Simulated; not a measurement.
For 1T (CdI2-type) PtSe2, revPBE (plane waves, PAW) gives:

| Item | Value |
|---|---|
| lattice parameter a | 3.771 Å |
| c axis length | 8.648 Å |

**Question.** What does LC-ωPBE (PAW) give for the same quantities?

**Answer.** 
- lattice constant a: 3.639 Å (shrinks by 3.5 %)
- lattice parameter c: 6.499 Å (falls by 25 %)

For comparison: lattice constant a 3.727 Å (measured, temperature not stated, no zero-point or thermal correction; as tabulated in Björkman (2014), arXiv:1406.2436); lattice parameter c 5.074 Å (measured, temperature not stated, zero-point anharmonic expansion removed (computed with revB86b-DF2); no thermal correction; as tabulated in Björkman (2014), arXiv:1406.2436).

Changes are worked out from the printed values.

Unless a cell is named, each level is at its own relaxed cell (revPBE 35.50, LC-ωPBE 24.84 Å³/atom).

Levels without +SOC leave out spin–orbit coupling, which shifts energies and cells of such heavy elements.

Caveats: for a layered or molecular solid the relaxed cell lies over 5 % above the published volume, where the minimum can be shallow (revPBE, LC-ωPBE); the cell comes from a level without a dispersion term, which matters for the spacing of layers, chains or molecules (revPBE, LC-ωPBE). The program's density-functional and Hartree–Fock values are scalar-relativistic unless marked +SOC, with PAW data made under PBE.
